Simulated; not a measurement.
# AlBH (doublet): correlated methods under varied settings at distance B1–Al2 = 2.864 Å

What do other methods and options give for AlBH (doublet) at this geometry, and how long do they take?

Method: the settings change from run to run; program: unnamed code, Gaussian basis.

30 further runs of the same task are left out: 1 for a known fault of the program, 20 that didn't finish, 9 set aside as unsound or not needed.

### 1 The system

The geometry derives from a PBE0/def2-TZVP stationary point (not a proven minimum). One bond is set to the value named and the two fragments are kept rigid.

3 atoms, charge 0, spin multiplicity 2.

Atoms are counted from 1 here; the program's logs count them from 0.

Bond lengths: Al2–H3 1.601 Å.

As a file:

| atom | x (Å) | y (Å) | z (Å) |
| --- | --- | --- | --- |
| B1 | 0.0000 | -0.2032 | 2.0802 |
| Al2 | 0.0000 | 0.1217 | -0.7653 |
| H3 | 0.0000 | -1.0778 | -1.8261 |

### 2 CISD/6-31G*

Contents of in.yaml:

```yaml
crystal:
  periodic: [false, false, false]
  atoms:
    - {symbol: B, position_ang: [0.000000, -0.203237, 2.080220]}
    - {symbol: Al, position_ang: [0.000000, 0.121695, -0.765288]}
    - {symbol: H, position_ang: [0.000000, -1.077775, -1.826107]}
basis:
  gaussian: {orbitals: "6-31G*"}
magnetization: {spin_polarized: false, initial_magnetization: 1}
correlation: {active_space: {ras: {orbitals: [3, 1, 26], electrons: 7, max_holes: 2, max_particles: 2}, fixed_orbitals: true}}
scf: {lower_state_search: full}
```

Run with:

```
> dft run in.yaml --threads 1 --pin off --events-out ev --progress --plain --max-ram 2393MiB
```

The program printed:

```text
Functional definition: HF
  name "HF"
  cite "Fock, Z. Phys. 61, 126 (1930) doi:10.1007/BF01340294"
  parent pbe
  exchange = exact_x
  correlation = 0
336 factors; integrals over basis functions are off by at most 5.6e-4 eV
mean field evaluation 1: about -7262.6479 eV, gradient 1.0e1 eV
mean field evaluation 2: about -7262.6561 eV, gradient 1.0e1 eV
mean field evaluation 4: about -7264.1079 eV, gradient 1.8e0 eV
mean field evaluation 8: about -7264.2541 eV, gradient 8.4e-1 eV
mean field evaluation 16: about -7264.3907 eV, gradient 7.6e-2 eV
mean field evaluation 32: about -7264.2619 eV, gradient 2.6e-5 eV
mean field evaluation 64: about -7264.2581 eV, gradient 3.4e-1 eV
mean field evaluation 96: about -7264.1620 eV, gradient 9.8e-1 eV
mean field evaluation 128: about -7264.3887 eV, gradient 2.2e-1 eV
mean field evaluation 160: about -7264.0220 eV, gradient 2.2e0 eV
mean field evaluation 192: about -7264.3902 eV, gradient 7.0e-2 eV
mean field evaluation 224: about -7264.1694 eV, gradient 9.2e-1 eV
mean field evaluation 256: about -7264.3433 eV, gradient 4.8e-1 eV
mean field evaluation 288: about -7261.5259 eV, gradient 1.3e1 eV
mean field evaluation 320: about -7264.2558 eV, gradient 1.7e0 eV
mean field -7264.39076136 eV, -266.9614364991 hartree, gradient 4.5e-6 eV, S^2 0.750000; 20 other end points of the search recorded, 0 dependent functions left out
reference -7264.39076136 eV, -266.9614364991 hartree; 10, 9 occupied and 26, 27 virtual orbitals, 336 factors
state -7267.64776105 eV, -267.0811290298 hartree
Total energy: -7267.64776105 eV, -267.0811290298 hartree
```

Wall time 1.3 s (1 thread of Arm Neoverse V1, shared host).

From the report: 9,478 determinants.

### 3 CISD/def2-TZVP

Contents of in.yaml:

```yaml
crystal:
  periodic: [false, false, false]
  atoms:
    - {symbol: B, position_ang: [0.000000, -0.203237, 2.080220]}
    - {symbol: Al, position_ang: [0.000000, 0.121695, -0.765288]}
    - {symbol: H, position_ang: [0.000000, -1.077775, -1.826107]}
basis:
  gaussian: {orbitals: def2-TZVP, fitting: {mean_field: def2-universal-jkfit}}
magnetization: {spin_polarized: false, initial_magnetization: 1}
correlation: {active_space: {ras: {orbitals: [3, 1, 64], electrons: 7, max_holes: 2, max_particles: 2}, fixed_orbitals: true}}
```

The command is unchanged.

The program printed:

```text
Functional definition: HF
  name "HF"
  cite "Fock, Z. Phys. 61, 126 (1930) doi:10.1007/BF01340294"
  parent pbe
  exchange = exact_x
  correlation = 0
221 factors; integrals over basis functions are off by at most 7.9e-1 eV
mean field evaluation 1: about -7263.8478 eV, gradient 9.0e0 eV
mean field evaluation 2: about -7264.7047 eV, gradient 5.8e0 eV
mean field evaluation 4: about -7265.0501 eV, gradient 1.1e0 eV
mean field evaluation 8: about -7265.1635 eV, gradient 1.1e-1 eV
mean field evaluation 16: about -7265.0676 eV, gradient 7.7e-6 eV
mean field evaluation 32: about -7265.1637 eV, gradient 2.1e-6 eV
mean field evaluation 64: about -7256.8034 eV, gradient 5.1e0 eV
mean field evaluation 96: about -7265.1015 eV, gradient 7.2e-1 eV
mean field -7265.16373634 eV, -266.9898428056 hartree, gradient 2.9e-6 eV, S^2 0.750000; 14 other end points of the search recorded, 0 dependent functions left out
reference -7265.16373634 eV, -266.9898428056 hartree; 10, 9 occupied and 64, 65 virtual orbitals, 221 factors
state -7269.11966322 eV, -267.1352204370 hartree
Total energy: -7269.11966322 eV, -267.1352204370 hartree
```

Run time: 4.8 s. Hardware: 1 thread of Arm Neoverse V1, shared host.

From the report: 54,304 determinants.

### 4 NEVPT4(SD)(3,9)/6-31G

Contents of in.yaml:

```yaml
crystal:
  periodic: [false, false, false]
  atoms:
    - {symbol: B, position_ang: [0.000000, -0.203237, 2.080220]}
    - {symbol: Al, position_ang: [0.000000, 0.121695, -0.765288]}
    - {symbol: H, position_ang: [0.000000, -1.077775, -1.826107]}
basis:
  gaussian: {orbitals: 6-31G}
magnetization: {spin_polarized: false, initial_magnetization: 1}
correlation: {method: fic_nevpt4_sd, electrons: outside_noble_gas, active_space: {window: {electrons: 3, orbitals: 9}}}
```

Same command.

The program printed, cut to the lines that bear on the results:

```text
Functional definition: HF
  name "HF"
  cite "Fock, Z. Phys. 61, 126 (1930) doi:10.1007/BF01340294"
  parent pbe
[...]
296 factors; integrals over basis functions are off by at most 1.5e-4 eV
[...]
mean field -7264.03542524 eV, -266.9483781373 hartree, gradient 9.5e-6 eV, S^2 0.750000; 14 other end points of the search recorded, 0 dependent functions left out
reference -7264.03542524 eV, -266.9483781373 hartree; 10, 9 occupied and 14, 15 virtual orbitals, 296 factors
state -7265.19397954 eV, -266.9909542228 hartree
state -7265.19397954 eV, -266.9909542228 hartree; corrected -7266.59205350 eV, -267.0423324933 hartree
state -7264.89051261 eV, -266.9798020187 hartree
state -7264.89051261 eV, -266.9798020187 hartree; corrected -7266.60550823 eV, -267.0428269455 hartree
state -7264.89051261 eV, -266.9798020187 hartree; corrected -7266.60550823 eV, -267.0428269455 hartree
the orbitals are reached from a further start. From the first start the search ends at -7265.19309553 eV, -266.9909217361 hartree
WARN: the results are in doubt because another end's mean lies 0.303 eV lower, and its corrected mean 0.013 eV higher
Total energy: -7266.60550823 eV, -267.0428269455 hartree
In doubt: another end's mean lies 0.303 eV lower, and its corrected mean 0.013 eV higher
```

Wall time 6.5 s (1 thread of Arm Neoverse V1, shared host); peak memory 0.33 GiB.

From the report: 232 determinants; active occupations 1.87, 0.97, 0.08, 0.04, 0.03, 0.01, 0.00, 0.00, 0.00. Mind the lines of doubt at the end of the log.

### 5 CCSDT(Q) on UHF/cc-pVDZ

Contents of in.yaml:

```yaml
crystal:
  periodic: [false, false, false]
  atoms:
    - {symbol: B, position_ang: [0.000000, -0.203237, 2.080220]}
    - {symbol: Al, position_ang: [0.000000, 0.121695, -0.765288]}
    - {symbol: H, position_ang: [0.000000, -1.077775, -1.826107]}
basis:
  gaussian: {orbitals: cc-pVDZ}
magnetization: {spin_polarized: true, initial_magnetization: 1}
correlation: {method: ccsdt_q, electrons: outside_noble_gas, diis_vectors: 12}
scf: {lower_state_search: light}
output: {forces: true}
```

The command is unchanged.

The program printed, cut to the lines that bear on the results:

```text
Functional definition: HF
  name "HF"
  cite "Fock, Z. Phys. 61, 126 (1930) doi:10.1007/BF01340294"
  parent pbe
[...]
671 factors; integrals over basis functions are off by at most 1.6e-7 eV
[...]
mean field -7265.24805662 eV, -266.9929415189 hartree, gradient 1.7e-6 eV, S^2 1.123270; 13 other end points of the search recorded, 0 dependent functions left out
determinant -7265.24805662 eV, -266.9929415189 hartree, with singles and doubles -7268.88452396 eV, -267.1265792286 hartree
determinant -7265.22345495 eV, -266.9920374240 hartree, with singles and doubles -7268.75353010 eV, -267.1217652931 hartree
determinant -7265.17336119 eV, -266.9901965122 hartree, with singles and doubles -7268.76979352 eV, -267.1223629627 hartree
determinant -7264.86087472 eV, -266.9787128464 hartree, with singles and doubles -7268.35008402 eV, -267.1069389232 hartree
[...]
6 core orbitals not correlated: weight in the atoms' cores, before any rotation towards them, 1.000 or more for the frozen orbitals, at most 0.000 for the correlated occupied ones
reference -7265.24805662 eV, -266.9929415189 hartree; 4, 3 occupied and 27, 28 virtual orbitals, 671 factors
second order -2.35417478 eV of doubles, -0.00000000 eV of singles
cycle   1  -3.01912514 eV  change   -6.6e-1 eV  update   9.9e-2
[...]
cycle   5  -3.85576872 eV  change    5.2e-8 eV  update   2.3e-8
perturbative correction -0.01145848 eV, -0.0004210915 hartree
[...]
Total energy: -7269.11528383 eV, -267.1350594974 hartree
Atom 0 at     0.000000    -0.203237     2.080220 Å, force     0.000000     0.080286    -0.905442 eV/Å
Atom 1 at     0.000000     0.121695    -0.765288 Å, force    -0.000000     0.262671     1.153938 eV/Å
Atom 2 at     0.000000    -1.077775    -1.826107 Å, force     0.000000    -0.342957    -0.248496 eV/Å
Dipole moment:     0.000000    -0.008568    -0.107466 e Å
```

It took 76 s on 1 thread of Arm Neoverse V1, shared host; peak memory 0.51 GiB.

From the report: ⟨S²⟩ of the determinant 1.123 (pure doublet: 0.75); correlation -3.8672 eV; T1 0.090; largest double amplitude 0.18.

### 6 The runs in one table

Where basis and cores are those of an earlier FCI/6-31G run (-7266.8169 eV), and the state is the same kind, the miss against it is given. † marks a result that the program doubts.

| level | correlated | functions | energy (eV) | from FCI (meV) | time |
| --- | --- | --- | --- | --- | --- |
| CISD/6-31G* | valence | 36 | -7267.6478 |  | 1.3 s |
| CISD/def2-TZVP | valence | 74 | -7269.1197 |  | 4.8 s |
| NEVPT4(SD)(3,9)/6-31G † | outside noble gas | 24 | -7266.6055 | 211.4 | 6.5 s |
| CCSDT(Q) on UHF/cc-pVDZ | outside noble gas | 37 | -7269.1153 |  | 76 s |

### 7 What came out

| quantity | value |
| --- | --- |
| runs | 4 |
| quickest | CISD/6-31G*, 1.3 s |
| slowest | CCSDT(Q) on UHF/cc-pVDZ, 76 s |

**Reading.** Total energies in different bases, with other cores or another treatment of relativity can't be set against each other. CCSDT(Q) on UHF/cc-pVDZ took 60 times as long as CISD/6-31G*; the jobs differ in more than the method.
